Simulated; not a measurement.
CH$_{4}$FNOS, singlet: at a first-order saddle point.

The input file, in.yaml:

```yaml
crystal:
  periodic: [false, false, false]
  atoms:
    - {symbol: H, position_ang: [-1.182882, 0.420232, 0.974934]}
    - {symbol: N, position_ang: [-0.141580, 0.914181, 0.549435]}
    - {symbol: C, position_ang: [0.395083, 0.039144, -0.235730]}
    - {symbol: S, position_ang: [1.905035, 0.328907, -1.066392]}
    - {symbol: O, position_ang: [-0.183257, -1.099922, -0.432581]}
    - {symbol: H, position_ang: [-1.060098, -1.063021, 0.152565]}
    - {symbol: F, position_ang: [-1.966910, -0.468062, 1.036627]}
    - {symbol: H, position_ang: [0.320054, 1.796913, 0.693296]}
    - {symbol: H, position_ang: [1.914455, -0.868371, -1.672254]}
basis:
  gaussian: {orbitals: def2-SVP}
hamiltonian: {xc: pbe0, dispersion: d4}
```

Launched with

```bash
dft run in.yaml --threads 4 --pin off --events-out ev --progress --plain --max-ram 9574MiB
```

Output of the program:

```
Functional definition: PBE0
  name "PBE0"
  cite "Adamo & Barone, J. Chem. Phys. 110, 6158 (1999) doi:10.1063/1.478522"
  cite "Perdew, Burke & Ernzerhof, Phys. Rev. Lett. 77, 3865 (1996) doi:10.1103/PhysRevLett.77.3865"
  parent pbe
  parameter a = 0.25
  parameter kappa = 0.804
  parameter beta = 0.06672455060314922
  exchange = (1 - a)*pbe_x(kappa = kappa, mu = beta*pi^2/3) + a*exact_x
  correlation = pbe_c(beta = beta)
916 factors; integrals over basis functions are off by at most 1.2e-3 eV
mean field evaluation 1: about -18165.6645 eV, gradient 5.5e1 eV
mean field evaluation 2: about -18161.4754 eV, gradient 7.2e1 eV
mean field evaluation 4: about -18171.0970 eV, gradient 3.5e0 eV
mean field evaluation 8: about -18171.3294 eV, gradient 3.7e-1 eV
mean field evaluation 16: about -18171.3297 eV, gradient 9.7e-5 eV
mean field -18171.32967570 eV, -667.7840486124 hartree, gradient 2.2e-5 eV, S^2 0.000000; 0 other end points of the search recorded, 0 dependent functions left out
reference -18171.32969500 eV, -667.7840493215 hartree; 25, 25 occupied and 69, 69 virtual orbitals, 916 factors
Total energy: -18171.47046095 eV, -667.7892223748 hartree
```

The lines “mean field evaluation” count trial sets of orbitals through the whole run, from several starts and some on an approximate energy, so they need not fall steadily or lie above the final value.

Hardware: 4 CPU threads of an Arm Neoverse V1, shared host. Wall time about 1 s.
